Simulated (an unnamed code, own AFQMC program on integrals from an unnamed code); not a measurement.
# Si2N (quartet): AFQMC on the coupled-cluster ladder at angle Si1–N2–Si3 = 124.9°, cc-pVDZ, part 2 of 2

unnamed code, Gaussian basis, and an in-house AFQMC program on its integrals; all values are calculated; cc-pVDZ, frozen cores.

## Step 9: CCSDT(Q) on UHF

Input file in.yaml:

```yaml
crystal:
  periodic: [false, false, false]
  atoms:
    - {symbol: Si, position_ang: [0.165172, 0.000000, 1.450070]}
    - {symbol: N, position_ang: [-0.603124, 0.000000, -0.022673]}
    - {symbol: Si, position_ang: [0.135616, 0.000000, -1.438763]}
basis:
  gaussian: {orbitals: cc-pVDZ}
magnetization: {spin_polarized: true, initial_magnetization: 3}
correlation: {method: ccsdt_q, electrons: outside_noble_gas}
```

Started as:

```bash
dft run in.yaml --threads 1 --pin off --events-out ev --progress --plain --max-ram 1382MiB
```

The log of the run:

```text
Functional definition: HF
  name "HF"
  cite "Fock, Z. Phys. 61, 126 (1930) doi:10.1007/BF01340294"
  parent pbe
  exchange = exact_x
  correlation = 0
954 factors; integrals over basis functions are off by at most 1.3e-7 eV
mean field evaluation 1: about -17197.0531 eV, gradient 2.3e1 eV
mean field evaluation 2: about -17197.0600 eV, gradient 2.3e1 eV
mean field evaluation 4: about -17199.8928 eV, gradient 2.5e0 eV
mean field evaluation 8: about -17200.0388 eV, gradient 1.1e0 eV
mean field evaluation 16: about -17202.2070 eV, gradient 7.1e-3 eV
mean field evaluation 32: about -17200.1566 eV, gradient 6.0e-1 eV
mean field evaluation 64: about -17200.2259 eV, gradient 7.4e-1 eV
mean field evaluation 96: about -17196.4008 eV, gradient 2.1e1 eV
mean field evaluation 128: about -17201.2772 eV, gradient 6.7e-1 eV
mean field evaluation 160: about -17200.7951 eV, gradient 7.0e0 eV
mean field evaluation 192: about -17200.4343 eV, gradient 3.9e0 eV
mean field evaluation 224: about -17201.3096 eV, gradient 2.6e-2 eV
mean field evaluation 256: about -17200.9551 eV, gradient 1.7e0 eV
mean field evaluation 288: about -17200.6907 eV, gradient 1.5e-1 eV
mean field evaluation 320: about -17199.8760 eV, gradient 3.6e0 eV
mean field evaluation 352: about -17201.9503 eV, gradient 1.1e-1 eV
mean field evaluation 384: about -17200.7214 eV, gradient 2.7e-3 eV
mean field evaluation 416: about -17201.0687 eV, gradient 1.4e0 eV
mean field evaluation 448: about -17201.0567 eV, gradient 1.6e0 eV
mean field evaluation 480: about -17200.9096 eV, gradient 1.6e0 eV
mean field evaluation 512: about -17200.9381 eV, gradient 4.1e-1 eV
mean field evaluation 544: about -17200.8951 eV, gradient 4.4e-1 eV
mean field evaluation 576: about -17199.9805 eV, gradient 7.3e0 eV
mean field evaluation 608: about -17201.0725 eV, gradient 5.7e-1 eV
mean field evaluation 640: about -17200.7065 eV, gradient 1.8e-2 eV
mean field evaluation 672: about -17199.6924 eV, gradient 2.4e0 eV
mean field evaluation 704: about -17201.1285 eV, gradient 1.2e-2 eV
mean field evaluation 736: about -17200.1611 eV, gradient 4.2e-3 eV
mean field evaluation 768: about -17199.2261 eV, gradient 7.2e-1 eV
mean field evaluation 800: about -17200.7532 eV, gradient 5.0e-2 eV
mean field evaluation 832: about -17201.2776 eV, gradient 1.1e-4 eV
mean field evaluation 864: about -17198.6844 eV, gradient 1.5e0 eV
mean field evaluation 896: about -17198.7405 eV, gradient 2.1e0 eV
mean field evaluation 928: about -17200.4915 eV, gradient 7.3e-1 eV
mean field evaluation 960: about -17199.9748 eV, gradient 1.7e0 eV
mean field evaluation 992: about -17200.1286 eV, gradient 1.7e-6 eV
mean field evaluation 1024: about -17200.6907 eV, gradient 1.9e-6 eV
mean field -17202.20614542 eV, -632.1694157702 hartree, gradient 1.7e-6 eV, S^2 3.824840; 33 other end points of the search recorded, 0 dependent functions left out
determinant -17202.20614542 eV, -632.1694157702 hartree, with singles and doubles -17210.34563074 eV, -632.4685363384 hartree
determinant -17201.95094270 eV, -632.1600372432 hartree, with singles and doubles -17210.10768818 eV, -632.4597921105 hartree
determinant -17201.30967805 eV, -632.1364712019 hartree, with singles and doubles -17209.06169065 eV, -632.4213524104 hartree
determinant -17201.27759672 eV, -632.1352922349 hartree, with singles and doubles -17209.09523656 eV, -632.4225852001 hartree
determinant -17201.16596296 eV, -632.1311897698 hartree, with singles and doubles -17209.15052492 eV, -632.4246170095 hartree
determinant -17201.12848724 eV, -632.1298125624 hartree, with singles and doubles -17208.66687587 eV, -632.4068432348 hartree
determinant -17201.01625497 eV, -632.1256881025 hartree, with singles and doubles -17208.63295912 eV, -632.4055968172 hartree
determinant -17201.01596577 eV, -632.1256774746 hartree, with singles and doubles -17208.64853352 eV, -632.4061691661 hartree
determinant -17200.75372930 eV, -632.1160404620 hartree, with singles and doubles -17209.26393778 eV, -632.4287848554 hartree
determinant -17200.72141142 eV, -632.1148528018 hartree, with singles and doubles -17209.16124944 eV, -632.4250111284 hartree
determinant -17200.70659067 eV, -632.1143081496 hartree, with singles and doubles -17208.87647778 eV, -632.4145459629 hartree
determinant -17200.69068899 eV, -632.1137237735 hartree, with singles and doubles -17208.28899510 eV, -632.3929563728 hartree
determinant -17200.50082451 eV, -632.1067463824 hartree, with singles and doubles -17208.53692417 eV, -632.4020675978 hartree
determinant -17200.40403508 eV, -632.1031894366 hartree, with singles and doubles -17208.89611131 eV, -632.4152674819 hartree
determinant -17200.25892348 eV, -632.0978566836 hartree, with singles and doubles -17209.65911810 eV, -632.4433074643 hartree
determinant -17200.16109703 eV, -632.0942616278 hartree, with singles and doubles -17208.39930446 eV, -632.3970101670 hartree
determinant -17200.12858702 eV, -632.0930669073 hartree, with singles and doubles -17209.62781684 eV, -632.4421571641 hartree
determinant -17199.68697481 eV, -632.0768379577 hartree, with singles and doubles -17208.04052115 eV, -632.3838251235 hartree
determinant -17199.29792919 eV, -632.0625407950 hartree, with singles and doubles -17207.28437341 eV, -632.3560372065 hartree
determinant -17202.20614542 eV, -632.1694157702 hartree, with singles and doubles -17210.34915983 eV, -632.4686660302 hartree
determinant -17201.95094270 eV, -632.1600372432 hartree, with singles and doubles -17210.11376395 eV, -632.4600153909 hartree
11 core orbitals not correlated: weight in the atoms' cores, before any rotation towards them, 1.000 or more for the frozen orbitals, at most 0.000 for the correlated occupied ones
reference -17202.20614542 eV, -632.1694157702 hartree; 8, 5 occupied and 31, 34 virtual orbitals, 954 factors
second order -7.54363786 eV of doubles, -0.00000000 eV of singles
cycle   1  -7.60220827 eV  change   -5.9e-2 eV  update   1.3e-1
cycle   2  -8.11605276 eV  change   -5.1e-1 eV  update   7.7e-2
cycle   3  -8.53496171 eV  change   -4.2e-1 eV  update   4.5e-2
cycle   4  -8.55805061 eV  change   -2.3e-2 eV  update   2.2e-2
cycle   5  -8.55279682 eV  change    5.3e-3 eV  update   1.5e-2
cycle   6  -8.56871249 eV  change   -1.6e-2 eV  update   8.3e-3
cycle   7  -8.58065046 eV  change   -1.2e-2 eV  update   6.4e-3
cycle   8  -8.57918987 eV  change    1.5e-3 eV  update   4.7e-3
cycle   9  -8.58182321 eV  change   -2.6e-3 eV  update   3.6e-3
cycle  10  -8.58588204 eV  change   -4.1e-3 eV  update   2.2e-3
cycle  11  -8.58652446 eV  change   -6.4e-4 eV  update   1.6e-3
cycle  12  -8.58672304 eV  change   -2.0e-4 eV  update   1.2e-3
cycle  13  -8.58761427 eV  change   -8.9e-4 eV  update   1.0e-3
cycle  14  -8.58702616 eV  change    5.9e-4 eV  update   7.9e-4
cycle  15  -8.58771744 eV  change   -6.9e-4 eV  update   5.9e-4
cycle  16  -8.58791361 eV  change   -2.0e-4 eV  update   4.6e-4
cycle  17  -8.58794429 eV  change   -3.1e-5 eV  update   3.7e-4
cycle  18  -8.58812162 eV  change   -1.8e-4 eV  update   3.2e-4
cycle  19  -8.58810535 eV  change    1.6e-5 eV  update   2.7e-4
cycle  20  -8.58799769 eV  change    1.1e-4 eV  update   2.3e-4
cycle  21  -8.58783657 eV  change    1.6e-4 eV  update   2.0e-4
cycle  22  -8.58792861 eV  change   -9.2e-5 eV  update   1.5e-4
cycle  23  -8.58787191 eV  change    5.7e-5 eV  update   1.2e-4
cycle  24  -8.58794951 eV  change   -7.8e-5 eV  update   8.8e-5
cycle  25  -8.58799815 eV  change   -4.9e-5 eV  update   6.7e-5
cycle  26  -8.58798189 eV  change    1.6e-5 eV  update   5.2e-5
cycle  27  -8.58801660 eV  change   -3.5e-5 eV  update   4.0e-5
cycle  28  -8.58805232 eV  change   -3.6e-5 eV  update   3.0e-5
cycle  29  -8.58804984 eV  change    2.5e-6 eV  update   1.9e-5
cycle  30  -8.58805838 eV  change   -8.5e-6 eV  update   1.2e-5
cycle  31  -8.58806441 eV  change   -6.0e-6 eV  update   9.3e-6
cycle  32  -8.58805555 eV  change    8.9e-6 eV  update   6.2e-6
cycle  33  -8.58806018 eV  change   -4.6e-6 eV  update   4.1e-6
cycle  34  -8.58806115 eV  change   -9.7e-7 eV  update   2.8e-6
cycle  35  -8.58806293 eV  change   -1.8e-6 eV  update   1.9e-6
cycle  36  -8.58806482 eV  change   -1.9e-6 eV  update   1.2e-6
cycle  37  -8.58806491 eV  change   -8.9e-8 eV  update   8.4e-7
perturbative correction -0.05446970 eV, -0.0020017244 hartree
Total energy: -17210.84868003 eV, -632.4870230590 hartree
```

Wall time 70 s (1 thread of Intel Xeon Platinum 8488C (Sapphire Rapids), shared host); peak memory 0.49 GiB.

From the report: ⟨S²⟩ of the determinant 3.825 (pure quartet: 3.75); correlation -8.6425 eV; T1 0.045; largest double amplitude 0.08.

## Step 10: Phaseless AFQMC, CISD trial on UHF

It reads the integrals that the CCSD(T) run on this determinant wrote.

Started as:

```bash
afqmc ham --method phaseless --trial cisd --walkers 60 --populations 1 --least-time 40 --time-step 0.005 --steps-per-block 50 --equilibration-blocks 28 --max-blocks 300 --target-error 0.00043 --factor-cut 1e-05 --start spin_pure --seed 2751 --release-times 0.24,0.51,0.99,1.62,2.4 --release-step 0.03 --release-every 4 --taylor-order 6
```

The log of the run:

```text
orbitals 39  electrons 8 5  factors 301 of 506
reference energy -632.16941039 Eh
CCSD correlation -0.29925043 Eh in 19 cycles, weight of the determinant in the CISD state 0.8213
energy of the start -632.464029 Eh
 block  time / (1/Eh)  mean weight  energy / Eh
     1     0.250  0.9992  -632.461398
     2     0.500  1.0007  -632.463227
     3     0.750  1.0009  -632.465590
     4     1.000  0.9943  -632.467115
     5     1.250  1.0017  -632.468187
     6     1.500  1.0009  -632.470022
     7     1.750  1.0003  -632.474798
     8     2.000  0.9979  -632.476186
     9     2.250  0.9995  -632.479087
    10     2.500  0.9989  -632.475611
    17     4.250  0.9968  -632.487761
    25     6.250  0.9999  -632.486986
    33     8.250  1.0023  -632.478076
    41    10.250  1.0002  -632.475827
    49    12.250  1.0014  -632.481028
    57    14.250  1.0006  -632.502341
    65    16.250  1.0013  -632.475187
    73    18.250  0.9975  -632.479512
    81    20.250  0.9984  -632.476397
    89    22.250  1.0008  -632.476259
    97    24.250  0.9982  -632.483796
   105    26.250  0.9988  -632.480541
   113    28.250  0.9997  -632.485747
   121    30.250  0.9974  -632.482605
   129    32.250  1.0004  -632.477740
   137    34.250  1.0001  -632.485435
   145    36.250  1.0024  -632.487815
   153    38.250  1.0023  -632.474223
   161    40.250  0.9992  -632.483645
   169    42.250  0.9990  -632.472221
   177    44.250  0.9965  -632.470465
   185    46.250  1.0026  -632.478169
   193    48.250  1.0004  -632.486421
   201    50.250  1.0006  -632.479824
   209    52.250  1.0018  -632.482462
   217    54.250  0.9988  -632.504837
   225    56.250  1.0026  -632.480135
   233    58.250  0.9994  -632.482737
   241    60.250  1.0003  -632.477567
   249    62.250  0.9984  -632.474318
   257    64.250  0.9976  -632.487549
   265    66.250  0.9991  -632.475544
   273    68.250  1.0010  -632.493022
   281    70.250  1.0030  -632.486115
   289    72.250  1.0013  -632.477433
   297    74.250  1.0020  -632.485924
   305    76.250  0.9943  -632.492956
   313    78.250  1.0007  -632.473373
   321    80.250  1.0007  -632.488075
blocks merged  error / Eh  count
     1  0.000563  300
     2  0.000686  150
     4  0.000799  75
     8  0.000921  37
    16  0.000947  18
    32  0.000809  9
released: time / (1/Eh)  energy / Eh  error  mean overlap
  0.24  -632.484479  0.000998  1.0016
  0.51  -632.484376  0.000984  1.0061
  0.99  -632.484955  0.001039  1.0218
  1.62  -632.485426  0.001321  1.0344
  2.40  -632.485731  0.001635  1.0676
energy -632.483628 +/- 0.000947 Eh
```

Hardware: 1 thread of Intel Xeon Platinum 8488C (Sapphire Rapids), shared host.

Energy -17210.7563 ± 0.0258 eV. Caveats: constraint bias not in the error; error above the target.

## Step 11: All levels side by side

On the UHF determinant, counted from CCSDT(Q) (a yardstick, not exact):

```tsv
level	energy (eV)	from CCSDT(Q) (kcal/mol)	statistical error (kcal/mol)
HF	-17202.2060	+199.30	
MP2	-17209.7496	+25.34	
CCSD	-17210.3490	+11.52	
CCSD(T)	-17210.7506	+2.26	
CCSDT(Q)	-17210.8487	0.00	
Phaseless AFQMC, CISD trial, step 0.005, 60 walkers	-17210.7563	+2.13	0.59
```

The functionals' totals stand on their own zeros and serve differences with other points: PBE -17230.220 eV; r2SCAN -17237.702 eV; PBE0 -17231.435 eV; B3LYP -17240.584 eV; wB97M-V -17238.238 eV; B2PLYP -17231.616 eV.

## Step 12: Outcome

What follows sums up all 2 parts.

| quantity | value |
| --- | --- |
| CCSD(T) on UHF from CCSDT(Q) | +2.26 kcal/mol |
| Phaseless AFQMC, CISD trial on UHF from CCSDT(Q) | +2.13 ± 0.59 kcal/mol |

On UHF the phaseless walk with the CISD trial lies +2.13 kcal/mol from CCSDT(Q), 4 times its error bar. Error bars are statistical and leave out the constraint, the time step and what remains of the start.
